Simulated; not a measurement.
# SiNH (singlet): PBE0, B3LYP, wB97M-V over a scan of the scale of all distances, 6-31G, part 2 of 3

Gaussian basis; 6-31G, all electrons in the functionals. Earlier steps stand in the parts before.

## Step 11: B3LYP, 1.000

in.yaml reads:

```yaml
crystal:
  periodic: [false, false, false]
  atoms:
    - {symbol: Si, position_ang: [0.000000, 0.000000, -1.363630]}
    - {symbol: N, position_ang: [0.000000, 0.000000, 0.182007]}
    - {symbol: H, position_ang: [0.000000, 0.000000, 1.181623]}
basis:
  gaussian: {orbitals: 6-31G}
hamiltonian: {xc: {name: B3LYP}}
```

Command:

```bash
$ dft run in.yaml --threads 1 --pin off --events-out ev --progress --plain --max-ram 2393MiB
```

What it wrote, shortened:

```text
Functional definition: B3LYP
  name "B3LYP"
  cite "Stephens, Devlin, Chabalowski & Frisch, J. Phys. Chem. 98, 11623 (1994) doi:10.1021/j100096a001"
  cite "Becke, Phys. Rev. A 38, 3098 (1988) doi:10.1103/PhysRevA.38.3098"
  cite "Lee, Yang & Parr, Phys. Rev. B 37, 785 (1988) doi:10.1103/PhysRevB.37.785"
  cite "Vosko, Wilk & Nusair, Can. J. Phys. 58, 1200 (1980) doi:10.1139/p80-159"
[...]
305 factors; integrals over basis functions are off by at most 2.4e-4 eV
[...]
mean field -9382.03063598 eV, -344.7832665034 hartree, gradient 8.7e-6 eV, S^2 0.000000; 0 other end points of the search recorded, 0 dependent functions left out
reference -9382.03080380 eV, -344.7832726708 hartree; 11, 11 occupied and 13, 13 virtual orbitals, 305 factors
Total energy: -9382.03080380 eV, -344.7832726708 hartree
```

Run time: 1.6 s. Hardware: 1 thread of Intel Xeon at 2.50GHz, shared host.

## Step 12: B3LYP, 1.120

in.yaml reads:

```yaml
crystal:
  periodic: [false, false, false]
  atoms:
    - {symbol: Si, position_ang: [0.000000, 0.000000, -1.527266]}
    - {symbol: N, position_ang: [0.000000, 0.000000, 0.203848]}
    - {symbol: H, position_ang: [0.000000, 0.000000, 1.323418]}
basis:
  gaussian: {orbitals: 6-31G}
magnetization: {spin_polarized: true, initial_magnetization: 0}
hamiltonian: {xc: {name: B3LYP}}
```

The command is unchanged.

What it wrote, shortened:

```text
Functional definition: B3LYP
  name "B3LYP"
  cite "Stephens, Devlin, Chabalowski & Frisch, J. Phys. Chem. 98, 11623 (1994) doi:10.1021/j100096a001"
  cite "Becke, Phys. Rev. A 38, 3098 (1988) doi:10.1103/PhysRevA.38.3098"
  cite "Lee, Yang & Parr, Phys. Rev. B 37, 785 (1988) doi:10.1103/PhysRevB.37.785"
  cite "Vosko, Wilk & Nusair, Can. J. Phys. 58, 1200 (1980) doi:10.1139/p80-159"
[...]
304 factors; integrals over basis functions are off by at most 2.7e-4 eV
[...]
mean field -9381.51948719 eV, -344.7644821319 hartree, gradient 4.2e-5 eV, S^2 0.000000; 1 other end points of the search recorded, 0 dependent functions left out
reference -9381.51965103 eV, -344.7644881530 hartree; 11, 11 occupied and 13, 13 virtual orbitals, 304 factors
Total energy: -9381.51965103 eV, -344.7644881530 hartree
```

Run time: 3.3 s. Hardware: 1 thread of Intel Xeon at 2.50GHz, shared host.

From the report: ⟨S²⟩ of the determinant 0.000 (pure singlet: 0.00).

From 1.000: +0.511 eV.

## Step 13: B3LYP, 1.322

in.yaml reads:

```yaml
crystal:
  periodic: [false, false, false]
  atoms:
    - {symbol: Si, position_ang: [0.000000, 0.000000, 1.802719]}
    - {symbol: N, position_ang: [0.000000, 0.000000, -0.240613]}
    - {symbol: H, position_ang: [0.000000, 0.000000, -1.562106]}
basis:
  gaussian: {orbitals: 6-31G}
magnetization: {spin_polarized: true, initial_magnetization: 0}
hamiltonian: {xc: {name: B3LYP}}
```

Same command.

What it wrote, shortened:

```text
Functional definition: B3LYP
  name "B3LYP"
  cite "Stephens, Devlin, Chabalowski & Frisch, J. Phys. Chem. 98, 11623 (1994) doi:10.1021/j100096a001"
  cite "Becke, Phys. Rev. A 38, 3098 (1988) doi:10.1103/PhysRevA.38.3098"
  cite "Lee, Yang & Parr, Phys. Rev. B 37, 785 (1988) doi:10.1103/PhysRevB.37.785"
  cite "Vosko, Wilk & Nusair, Can. J. Phys. 58, 1200 (1980) doi:10.1139/p80-159"
[...]
304 factors; integrals over basis functions are off by at most 2.5e-4 eV
[...]
mean field -9378.68354614 eV, -344.6602632208 hartree, gradient 1.3e-5 eV, S^2 0.489065; 4 other end points of the search recorded, 0 dependent functions left out
reference -9378.68370666 eV, -344.6602691194 hartree; 11, 11 occupied and 13, 13 virtual orbitals, 304 factors
Total energy: -9378.68370666 eV, -344.6602691194 hartree
```

Wall time 6 s (1 thread of Intel Xeon at 2.50GHz, shared host).

From the report: ⟨S²⟩ of the determinant 0.489 (pure singlet: 0.00).

From 1.000: +3.347 eV.

## Step 14: B3LYP, 1.516

in.yaml reads:

```yaml
crystal:
  periodic: [false, false, false]
  atoms:
    - {symbol: Si, position_ang: [0.000000, 0.000000, 2.067263]}
    - {symbol: N, position_ang: [0.000000, 0.000000, -0.275923]}
    - {symbol: H, position_ang: [0.000000, 0.000000, -1.791340]}
basis:
  gaussian: {orbitals: 6-31G}
magnetization: {spin_polarized: true, initial_magnetization: 0}
hamiltonian: {xc: {name: B3LYP}}
```

Same command.

What it wrote, shortened:

```text
Functional definition: B3LYP
  name "B3LYP"
  cite "Stephens, Devlin, Chabalowski & Frisch, J. Phys. Chem. 98, 11623 (1994) doi:10.1021/j100096a001"
  cite "Becke, Phys. Rev. A 38, 3098 (1988) doi:10.1103/PhysRevA.38.3098"
  cite "Lee, Yang & Parr, Phys. Rev. B 37, 785 (1988) doi:10.1103/PhysRevB.37.785"
  cite "Vosko, Wilk & Nusair, Can. J. Phys. 58, 1200 (1980) doi:10.1139/p80-159"
[...]
304 factors; integrals over basis functions are off by at most 2.6e-4 eV
[...]
mean field -9376.41269545 eV, -344.5768109971 hartree, gradient 4.3e-5 eV, S^2 1.279440; 8 other end points of the search recorded, 0 dependent functions left out
reference -9376.41287569 eV, -344.5768176207 hartree; 11, 11 occupied and 13, 13 virtual orbitals, 304 factors
Total energy: -9376.41287569 eV, -344.5768176207 hartree
```

Wall time 11 s (1 thread of Intel Xeon at 2.50GHz, shared host).

From the report: ⟨S²⟩ of the determinant 1.279 (pure singlet: 0.00). The determinant is far from a pure spin state, so its energy mixes those of several spin states (harmless only where they are near-degenerate, as at dissociation).

From 1.000: +5.618 eV.

## Step 15: B3LYP, 1.769

in.yaml reads:

```yaml
crystal:
  periodic: [false, false, false]
  atoms:
    - {symbol: Si, position_ang: [0.000000, 0.000000, 2.412261]}
    - {symbol: N, position_ang: [0.000000, 0.000000, -0.321970]}
    - {symbol: H, position_ang: [0.000000, 0.000000, -2.090291]}
basis:
  gaussian: {orbitals: 6-31G}
magnetization: {spin_polarized: true, initial_magnetization: 0}
hamiltonian: {xc: {name: B3LYP}}
```

The command is unchanged.

What it wrote, shortened:

```text
Functional definition: B3LYP
  name "B3LYP"
  cite "Stephens, Devlin, Chabalowski & Frisch, J. Phys. Chem. 98, 11623 (1994) doi:10.1021/j100096a001"
  cite "Becke, Phys. Rev. A 38, 3098 (1988) doi:10.1103/PhysRevA.38.3098"
  cite "Lee, Yang & Parr, Phys. Rev. B 37, 785 (1988) doi:10.1103/PhysRevB.37.785"
  cite "Vosko, Wilk & Nusair, Can. J. Phys. 58, 1200 (1980) doi:10.1139/p80-159"
[...]
304 factors; integrals over basis functions are off by at most 2.1e-4 eV
[...]
mean field -9374.59597745 eV, -344.5100478419 hartree, gradient 2.0e-6 eV, S^2 1.966218; 11 other end points of the search recorded, 0 dependent functions left out
reference -9374.59618141 eV, -344.5100553375 hartree; 11, 11 occupied and 13, 13 virtual orbitals, 304 factors
Total energy: -9374.59618141 eV, -344.5100553375 hartree
```

Run time: 13 s. Hardware: 1 thread of Intel Xeon at 2.50GHz, shared host.

From the report: ⟨S²⟩ of the determinant 1.966 (pure singlet: 0.00). The determinant is far from a pure spin state, so its energy mixes those of several spin states (harmless only where they are near-degenerate, as at dissociation).

From 1.000: +7.435 eV.

## Step 16: B3LYP, 2.037

in.yaml reads:

```yaml
crystal:
  periodic: [false, false, false]
  atoms:
    - {symbol: Si, position_ang: [0.000000, 0.000000, 2.777714]}
    - {symbol: N, position_ang: [0.000000, 0.000000, -0.370748]}
    - {symbol: H, position_ang: [0.000000, 0.000000, -2.406966]}
basis:
  gaussian: {orbitals: 6-31G}
magnetization: {spin_polarized: true, initial_magnetization: 0}
hamiltonian: {xc: {name: B3LYP}}
```

Launched as before.

What it wrote, shortened:

```text
Functional definition: B3LYP
  name "B3LYP"
  cite "Stephens, Devlin, Chabalowski & Frisch, J. Phys. Chem. 98, 11623 (1994) doi:10.1021/j100096a001"
  cite "Becke, Phys. Rev. A 38, 3098 (1988) doi:10.1103/PhysRevA.38.3098"
  cite "Lee, Yang & Parr, Phys. Rev. B 37, 785 (1988) doi:10.1103/PhysRevB.37.785"
  cite "Vosko, Wilk & Nusair, Can. J. Phys. 58, 1200 (1980) doi:10.1139/p80-159"
[...]
304 factors; integrals over basis functions are off by at most 2.2e-4 eV
[...]
mean field -9373.77789291 eV, -344.4799837895 hartree, gradient 2.5e-6 eV, S^2 2.464414; 12 other end points of the search recorded, 0 dependent functions left out
reference -9373.77811812 eV, -344.4799920659 hartree; 11, 11 occupied and 13, 13 virtual orbitals, 304 factors
Total energy: -9373.77811812 eV, -344.4799920659 hartree
```

Run time: 18 s. Hardware: 1 thread of Intel Xeon at 2.50GHz, shared host.

From the report: ⟨S²⟩ of the determinant 2.464 (pure singlet: 0.00). The determinant is far from a pure spin state, so its energy mixes those of several spin states (harmless only where they are near-degenerate, as at dissociation).

From 1.000: +8.253 eV.

## Step 17: B3LYP, 2.369

in.yaml reads:

```yaml
crystal:
  periodic: [false, false, false]
  atoms:
    - {symbol: Si, position_ang: [0.000000, 0.000000, 3.230439]}
    - {symbol: N, position_ang: [0.000000, 0.000000, -0.431175]}
    - {symbol: H, position_ang: [0.000000, 0.000000, -2.799265]}
basis:
  gaussian: {orbitals: 6-31G}
magnetization: {spin_polarized: true, initial_magnetization: 0}
hamiltonian: {xc: {name: B3LYP}}
```

Launched as before.

What it wrote, shortened:

```text
Functional definition: B3LYP
  name "B3LYP"
  cite "Stephens, Devlin, Chabalowski & Frisch, J. Phys. Chem. 98, 11623 (1994) doi:10.1021/j100096a001"
  cite "Becke, Phys. Rev. A 38, 3098 (1988) doi:10.1103/PhysRevA.38.3098"
  cite "Lee, Yang & Parr, Phys. Rev. B 37, 785 (1988) doi:10.1103/PhysRevB.37.785"
  cite "Vosko, Wilk & Nusair, Can. J. Phys. 58, 1200 (1980) doi:10.1139/p80-159"
[...]
304 factors; integrals over basis functions are off by at most 2.4e-4 eV
[...]
mean field -9373.34692561 eV, -344.4641460334 hartree, gradient 8.6e-6 eV, S^2 2.771164; 11 other end points of the search recorded, 0 dependent functions left out
reference -9373.34715934 eV, -344.4641546229 hartree; 11, 11 occupied and 13, 13 virtual orbitals, 304 factors
Total energy: -9373.34715934 eV, -344.4641546229 hartree
```

Run time: 15 s. Hardware: 1 thread of Intel Xeon at 2.50GHz, shared host.

From the report: ⟨S²⟩ of the determinant 2.771 (pure singlet: 0.00). The determinant is far from a pure spin state, so its energy mixes those of several spin states (harmless only where they are near-degenerate, as at dissociation).

From 1.000: +8.684 eV.

## Step 18: wB97M-V, 0.887

in.yaml reads:

```yaml
crystal:
  periodic: [false, false, false]
  atoms:
    - {symbol: Si, position_ang: [0.000000, 0.000000, 1.209540]}
    - {symbol: N, position_ang: [0.000000, 0.000000, -0.161440]}
    - {symbol: H, position_ang: [0.000000, 0.000000, -1.048100]}
basis:
  gaussian: {orbitals: 6-31G}
hamiltonian: {xc: {name: wB97M-V}}
output: {orbitals: {seedname: orbitals}}
```

Same command.

What it wrote, shortened:

```text
Functional definition: wB97M-V
  name "wB97M-V"
  cite "Mardirossian & Head-Gordon, J. Chem. Phys. 144, 214110 (2016) doi:10.1063/1.4952647"
  cite "Becke, J. Chem. Phys. 107, 8554 (1997) doi:10.1063/1.475007"
  cite "Vydrov & Van Voorhis, J. Chem. Phys. 133, 244103 (2010) doi:10.1063/1.3521275"
  # Of w^i u^j: cxij and so on, Table III.
[...]
  gx(w, u) = 1 - cx + cx01*u + cx10*w
[...]
307 factors; integrals over basis functions are off by at most 1.9e-4 eV
116 factors; integrals over basis functions are off by at most 3.1e-6 eV
[...]
mean field -9378.47978267 eV, -344.6527750511 hartree, gradient 1.7e-5 eV, S^2 0.000000; 0 other end points of the search recorded, 0 dependent functions left out
reference -9378.47981131 eV, -344.6527761036 hartree; 11, 11 occupied and 13, 13 virtual orbitals, 307 factors
Total energy: -9378.47981131 eV, -344.6527761036 hartree
```

Run time: 5.5 s. Hardware: 1 thread of Intel Xeon at 2.50GHz, shared host.

## Step 19: wB97M-V, 1.000

in.yaml reads:

```yaml
crystal:
  periodic: [false, false, false]
  atoms:
    - {symbol: Si, position_ang: [0.000000, 0.000000, -1.363630]}
    - {symbol: N, position_ang: [0.000000, 0.000000, 0.182007]}
    - {symbol: H, position_ang: [0.000000, 0.000000, 1.181623]}
basis:
  gaussian: {orbitals: 6-31G}
hamiltonian: {xc: {name: wB97M-V}}
output: {orbitals: {seedname: orbitals}}
```

Launched as before.

What it wrote, shortened:

```text
Functional definition: wB97M-V
  name "wB97M-V"
  cite "Mardirossian & Head-Gordon, J. Chem. Phys. 144, 214110 (2016) doi:10.1063/1.4952647"
  cite "Becke, J. Chem. Phys. 107, 8554 (1997) doi:10.1063/1.475007"
  cite "Vydrov & Van Voorhis, J. Chem. Phys. 133, 244103 (2010) doi:10.1063/1.3521275"
  # Of w^i u^j: cxij and so on, Table III.
[...]
  gx(w, u) = 1 - cx + cx01*u + cx10*w
[...]
305 factors; integrals over basis functions are off by at most 2.4e-4 eV
116 factors; integrals over basis functions are off by at most 3.0e-6 eV
[...]
mean field -9380.56892037 eV, -344.7295494456 hartree, gradient 1.1e-5 eV, S^2 0.000000; 0 other end points of the search recorded, 0 dependent functions left out
reference -9380.56894968 eV, -344.7295505226 hartree; 11, 11 occupied and 13, 13 virtual orbitals, 305 factors
Total energy: -9380.56894968 eV, -344.7295505226 hartree
```

It took 4 s on 1 thread of Intel Xeon at 2.50GHz, shared host.

## Step 20: wB97M-V, 1.120

in.yaml reads:

```yaml
crystal:
  periodic: [false, false, false]
  atoms:
    - {symbol: Si, position_ang: [0.000000, 0.000000, -1.527266]}
    - {symbol: N, position_ang: [0.000000, 0.000000, 0.203848]}
    - {symbol: H, position_ang: [0.000000, 0.000000, 1.323418]}
basis:
  gaussian: {orbitals: 6-31G}
magnetization: {spin_polarized: true, initial_magnetization: 0}
hamiltonian: {xc: {name: wB97M-V}}
output: {orbitals: {seedname: orbitals}}
```

Launched as before.

What it wrote:

```text
Functional definition: wB97M-V
  name "wB97M-V"
  cite "Mardirossian & Head-Gordon, J. Chem. Phys. 144, 214110 (2016) doi:10.1063/1.4952647"
  cite "Becke, J. Chem. Phys. 107, 8554 (1997) doi:10.1063/1.475007"
  cite "Vydrov & Van Voorhis, J. Chem. Phys. 133, 244103 (2010) doi:10.1063/1.3521275"
  # Of w^i u^j: cxij and so on, Table III.
  parameter omega = 0.3/bohr
  parameter cx = 0.15
  parameter cx01 = 1.007
  parameter cx10 = 0.259
  parameter css00 = 0.443
  parameter css04 = -1.437
  parameter css10 = -4.535
  parameter css20 = -3.390
  parameter css43 = 4.278
  parameter cos00 = 1.000
  parameter cos10 = 1.358
  parameter cos20 = 2.924
  parameter cos21 = -8.812
  parameter cos60 = -1.390
  parameter cos61 = 9.142
  parameter b = 6.0
  parameter c = 0.01
  gx(w, u) = 1 - cx + cx01*u + cx10*w
  gss(w, u) = css00 + css04*u^4 + css10*w + css20*w^2 + css43*w^4*u^3
  gos(w, u) = cos00 + cos10*w + (cos20 + cos21*u)*w^2 + (cos60 + cos61*u)*w^6
  exchange = spin_sum(e_x_unif_sr(omega)*gx(b97_w, b97_u_x)) + cx*exact_x_sr(omega) + exact_x_lr(omega)
  correlation = spin_sum(e_c_pw_mod_same_spin*gss(b97_w, b97_u_same))
      + integral(e_c_pw_mod_opposite_spin*gos(b97_w_opposite, b97_u_opposite)) + vv10(b, c)
304 factors; integrals over basis functions are off by at most 2.7e-4 eV
116 factors; integrals over basis functions are off by at most 3.7e-6 eV
mean field evaluation 1: about -9372.4584 eV, gradient 3.9e1 eV
mean field evaluation 2: about -9342.5286 eV, gradient 7.9e1 eV
mean field evaluation 4: about -9379.9243 eV, gradient 5.7e-1 eV
mean field evaluation 8: about -9379.9491 eV, gradient 9.7e-2 eV
mean field evaluation 16: about -9379.9491 eV, gradient 5.0e-5 eV
mean field -9379.94911840 eV, -344.7067721433 hartree, gradient 5.0e-5 eV, S^2 0.000000; 1 other end points of the search recorded, 0 dependent functions left out
reference -9379.94914813 eV, -344.7067732357 hartree; 11, 11 occupied and 13, 13 virtual orbitals, 304 factors
Total energy: -9379.94914813 eV, -344.7067732357 hartree
```

Run time: 9 s. Hardware: 1 thread of Intel Xeon at 2.50GHz, shared host.

From the report: ⟨S²⟩ of the determinant 0.000 (pure singlet: 0.00).

From 1.000: +0.620 eV.

## Step 21: wB97M-V, 1.322

in.yaml reads:

```yaml
crystal:
  periodic: [false, false, false]
  atoms:
    - {symbol: Si, position_ang: [0.000000, 0.000000, 1.802719]}
    - {symbol: N, position_ang: [0.000000, 0.000000, -0.240613]}
    - {symbol: H, position_ang: [0.000000, 0.000000, -1.562106]}
basis:
  gaussian: {orbitals: 6-31G}
magnetization: {spin_polarized: true, initial_magnetization: 0}
hamiltonian: {xc: {name: wB97M-V}}
output: {orbitals: {seedname: orbitals}}
```

Same command.

What it wrote:

```text
Functional definition: wB97M-V
  name "wB97M-V"
  cite "Mardirossian & Head-Gordon, J. Chem. Phys. 144, 214110 (2016) doi:10.1063/1.4952647"
  cite "Becke, J. Chem. Phys. 107, 8554 (1997) doi:10.1063/1.475007"
  cite "Vydrov & Van Voorhis, J. Chem. Phys. 133, 244103 (2010) doi:10.1063/1.3521275"
  # Of w^i u^j: cxij and so on, Table III.
  parameter omega = 0.3/bohr
  parameter cx = 0.15
  parameter cx01 = 1.007
  parameter cx10 = 0.259
  parameter css00 = 0.443
  parameter css04 = -1.437
  parameter css10 = -4.535
  parameter css20 = -3.390
  parameter css43 = 4.278
  parameter cos00 = 1.000
  parameter cos10 = 1.358
  parameter cos20 = 2.924
  parameter cos21 = -8.812
  parameter cos60 = -1.390
  parameter cos61 = 9.142
  parameter b = 6.0
  parameter c = 0.01
  gx(w, u) = 1 - cx + cx01*u + cx10*w
  gss(w, u) = css00 + css04*u^4 + css10*w + css20*w^2 + css43*w^4*u^3
  gos(w, u) = cos00 + cos10*w + (cos20 + cos21*u)*w^2 + (cos60 + cos61*u)*w^6
  exchange = spin_sum(e_x_unif_sr(omega)*gx(b97_w, b97_u_x)) + cx*exact_x_sr(omega) + exact_x_lr(omega)
  correlation = spin_sum(e_c_pw_mod_same_spin*gss(b97_w, b97_u_same))
      + integral(e_c_pw_mod_opposite_spin*gos(b97_w_opposite, b97_u_opposite)) + vv10(b, c)
304 factors; integrals over basis functions are off by at most 2.5e-4 eV
116 factors; integrals over basis functions are off by at most 7.7e-6 eV
mean field evaluation 1: about -9365.7516 eV, gradient 4.3e1 eV
mean field evaluation 2: about -9300.0251 eV, gradient 9.4e1 eV
mean field evaluation 4: about -9376.6569 eV, gradient 3.3e0 eV
mean field evaluation 8: about -9376.7353 eV, gradient 6.2e-1 eV
mean field evaluation 16: about -9376.7373 eV, gradient 1.9e-5 eV
mean field evaluation 32: about -9376.3788 eV, gradient 3.9e0 eV
mean field evaluation 64: about -9373.9448 eV, gradient 5.2e0 eV
mean field evaluation 96: about -9376.8351 eV, gradient 6.1e-5 eV
mean field -9376.83505171 eV, -344.5923323032 hartree, gradient 2.0e-5 eV, S^2 0.529751; 8 other end points of the search recorded, 0 dependent functions left out
reference -9376.83508094 eV, -344.5923333773 hartree; 11, 11 occupied and 13, 13 virtual orbitals, 304 factors
Total energy: -9376.83508094 eV, -344.5923333773 hartree
```

Run time: 34 s. Hardware: 1 thread of Intel Xeon at 2.50GHz, shared host.

From the report: ⟨S²⟩ of the determinant 0.530 (pure singlet: 0.00). The determinant is far from a pure spin state, so its energy mixes those of several spin states (harmless only where they are near-degenerate, as at dissociation).

From 1.000: +3.734 eV.

## Step 22: wB97M-V, 1.516

in.yaml reads:

```yaml
crystal:
  periodic: [false, false, false]
  atoms:
    - {symbol: Si, position_ang: [0.000000, 0.000000, 2.067263]}
    - {symbol: N, position_ang: [0.000000, 0.000000, -0.275923]}
    - {symbol: H, position_ang: [0.000000, 0.000000, -1.791340]}
basis:
  gaussian: {orbitals: 6-31G}
magnetization: {spin_polarized: true, initial_magnetization: 0}
hamiltonian: {xc: {name: wB97M-V}}
output: {forces: true, orbitals: {seedname: orbitals}}
```

Launched as before.

What it wrote:

```text
Functional definition: wB97M-V
  name "wB97M-V"
  cite "Mardirossian & Head-Gordon, J. Chem. Phys. 144, 214110 (2016) doi:10.1063/1.4952647"
  cite "Becke, J. Chem. Phys. 107, 8554 (1997) doi:10.1063/1.475007"
  cite "Vydrov & Van Voorhis, J. Chem. Phys. 133, 244103 (2010) doi:10.1063/1.3521275"
  # Of w^i u^j: cxij and so on, Table III.
  parameter omega = 0.3/bohr
  parameter cx = 0.15
  parameter cx01 = 1.007
  parameter cx10 = 0.259
  parameter css00 = 0.443
  parameter css04 = -1.437
  parameter css10 = -4.535
  parameter css20 = -3.390
  parameter css43 = 4.278
  parameter cos00 = 1.000
  parameter cos10 = 1.358
  parameter cos20 = 2.924
  parameter cos21 = -8.812
  parameter cos60 = -1.390
  parameter cos61 = 9.142
  parameter b = 6.0
  parameter c = 0.01
  gx(w, u) = 1 - cx + cx01*u + cx10*w
  gss(w, u) = css00 + css04*u^4 + css10*w + css20*w^2 + css43*w^4*u^3
  gos(w, u) = cos00 + cos10*w + (cos20 + cos21*u)*w^2 + (cos60 + cos61*u)*w^6
  exchange = spin_sum(e_x_unif_sr(omega)*gx(b97_w, b97_u_x)) + cx*exact_x_sr(omega) + exact_x_lr(omega)
  correlation = spin_sum(e_c_pw_mod_same_spin*gss(b97_w, b97_u_same))
      + integral(e_c_pw_mod_opposite_spin*gos(b97_w_opposite, b97_u_opposite)) + vv10(b, c)
304 factors; integrals over basis functions are off by at most 2.6e-4 eV
116 factors; integrals over basis functions are off by at most 1.1e-5 eV
mean field evaluation 1: about -9357.5403 eV, gradient 4.9e1 eV
mean field evaluation 2: about -9259.0557 eV, gradient 9.7e1 eV
mean field evaluation 4: about -9373.1494 eV, gradient 6.3e0 eV
mean field evaluation 8: about -9373.4245 eV, gradient 2.1e0 eV
mean field evaluation 16: about -9373.4578 eV, gradient 5.5e-5 eV
mean field evaluation 32: about -9374.4552 eV, gradient 7.2e-3 eV
mean field evaluation 64: about -9374.4551 eV, gradient 1.7e-2 eV
mean field evaluation 96: about -9373.7514 eV, gradient 2.2e0 eV
mean field -9374.45515903 eV, -344.5048728606 hartree, gradient 1.9e-5 eV, S^2 1.414637; 7 other end points of the search recorded, 0 dependent functions left out
the calculation of the forces begins
reference -9374.45518797 eV, -344.5048739239 hartree; 11, 11 occupied and 13, 13 virtual orbitals, 304 factors
Total energy: -9374.45518797 eV, -344.5048739239 hartree
Atom 0 at     0.000000     0.000000     2.067263 Å, force     0.000000     0.000000    -3.108394 eV/Å
Atom 1 at     0.000000     0.000000    -0.275923 Å, force    -0.000000     0.000000    -1.750860 eV/Å
Atom 2 at     0.000000     0.000000    -1.791340 Å, force     0.000000    -0.000000     4.859255 eV/Å
Dipole moment:     0.000000    -0.000000    -0.099411 e Å
```

It took 24 s on 1 thread of Intel Xeon at 2.50GHz, shared host.

From the report: ⟨S²⟩ of the determinant 1.415 (pure singlet: 0.00). The determinant is far from a pure spin state, so its energy mixes those of several spin states (harmless only where they are near-degenerate, as at dissociation).

From 1.000: +6.114 eV.

(Part 2 of 3 ends here.)
